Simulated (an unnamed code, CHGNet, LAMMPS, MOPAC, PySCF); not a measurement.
## How well does each level of theory give the lattice constant a of rock-salt MgO?

Reference value: 4.189 Å (measured, static lattice: zero-point anharmonic expansion removed; as tabulated in Mejia-Rodriguez and Trickey (2018), arXiv:1807.09216).

```csv
level (code),value (Å)
"ionic model bush1994 (shell model, LAMMPS)",4.206
MNDO semi-empirical Hartree-Fock (MOPAC),4.626
CHGNet-r²SCAN,4.203
PBE (unnamed code),4.254
PBE-D3(BJ) (unnamed code),4.208
MP2 (PySCF),___
CCSD (PySCF),___
```

Q: What belongs in the gaps?

A: 
- MP2 (PySCF), value (Å): 4.247 ± 0.02
- CCSD (PySCF), value (Å): 4.225 ± 0.02

Errors against the reference: ionic model bush1994 +0.41 %, MNDO semi-empirical Hartree-Fock (MOPAC) +10.4 %, CHGNet-r²SCAN +0.33 %, PBE +1.55 %, PBE-D3(BJ) +0.45 %, MP2 +1.38 %, CCSD +0.86 %.

Once the reference is moved by up to 0.12 % (a margin picked here for doubts on the reference and the settings) and values within 0.10 % count as equal, the nearest by central values can be CHGNet-r²SCAN (+0.33 %) or ionic model bush1994 (+0.41 %); the low end of CCSD's bar comes as near. Farthest off among them: MNDO semi-empirical Hartree-Fock (MOPAC) (+10.4 %). Within 2 %: ionic model bush1994, CHGNet-r²SCAN, PBE, PBE-D3(BJ), MP2, CCSD. All 7 levels lie above the reference.

A ± on a computed value is a rough bar: the spread of its extrapolation, a floor set from checks against published values, or a statistical error. The MP2 and CCSD runs leave the 2s and 2p shells of Mg uncorrelated, and their bars don't cover what that shifts. MNDO semi-empirical Hartree-Fock (MOPAC): the cell moved over 20 % in volume from its start. MNDO semi-empirical Hartree-Fock (MOPAC): the method was fitted mainly to molecules. MNDO semi-empirical Hartree-Fock (MOPAC): the run uses a supercell at the zone centre in place of a k mesh. The unnamed code's density-functional and Hartree–Fock values are scalar-relativistic unless marked +SOC, with PAW data made under PBE.

Empirical potentials (ionic model bush1994) are fitted to chosen data: where that held the value shown, agreement is built in, and what lay outside the fit can be far off. Machine-learned potentials (CHGNet-r²SCAN) are trained on DFT data: a solid inside that data is no test of them.

Differences are worked out from the printed values.

The unnamed code is a quantum-chemistry and plane-wave program.
